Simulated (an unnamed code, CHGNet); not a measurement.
## Ladder of methods for the elastic constant C11 of hcp Ti

Reference value: 176 GPa (measured, 4 K, zero-point motion not removed; as tabulated in Ferrari et al. (2019), arXiv:1905.01197).

```csv
level (code),value (GPa),cell (Å³/atom),difference (%)
CHGNet-r²SCAN,156,17.38,-11.4
LDA (unnamed code),185,16.10,+5.1
PBE (unnamed code),176,17.39,0.0
PBE-D3(BJ) (unnamed code),189,16.51,+7.4
r²SCAN (unnamed code),188,17.31,+6.8
```

Once the reference is moved by up to 3.3 % (a margin picked here for doubts on the reference and the settings, and for temperature and zero-point motion) and values within 1.7 % count as equal, the nearest can be PBE (0.0 %) or LDA (+5.1 %). By the same margin the farthest can be CHGNet-r²SCAN (-11.4 %), PBE-D3(BJ) (+7.4 %) or r²SCAN (+6.8 %). Within 20 %: CHGNet-r²SCAN, LDA, PBE, PBE-D3(BJ), r²SCAN.

The reference isn't brought to a static lattice, while the calculations are for one, so the differences are not the levels' errors alone. The crystal itself was run without spin with LDA, PBE, PBE-D3(BJ), r²SCAN; a magnetic state was not tried in these runs. PBE-D3(BJ): the dispersion coefficients are held fixed in the derivatives. Each level is taken at its own relaxed cell. Cutoffs differ between the levels. The unnamed code's density-functional and Hartree–Fock values are scalar-relativistic unless marked +SOC, with PAW data made under PBE.

Machine-learned potentials (CHGNet-r²SCAN) are trained on DFT data: a solid inside that data is no test of them.

Differences are worked out from the printed values.

The unnamed code is a first-principles code.
